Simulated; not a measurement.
InSb (zinc blende, F-43m), a = b = c = 6.556 Å, α = β = γ = 90.00°; the cell used has 2 atoms.

Relaxed with r²SCAN.

### Question
Decompose the optical modes at the zone centre into irreducible representations, and say which are infrared and Raman allowed.

### Answer
Point group -43m: Γ_opt = T2. Infrared: T2. Raman: T2.

### Question
Assign frequencies (DFPT, r²SCAN (plane waves, PAW)).

### Answer
T2 174 cm⁻¹.

The cell was relaxed with r²SCAN under the symmetry of its start; of distortions, only those at the zone centre were tested. The measured gap is 0.26 eV (E0, Γ; static lattice; as given in arXiv:2302.06325), which this level misses. As this level gives no gap, phonon frequencies hold no LO–TO term and depend on the k-mesh and smearing (Fermi–Dirac, 0.1 eV here). Spin–orbit coupling is left out wherever it is not named.

Potentials: the later of the program's two PAW sets.
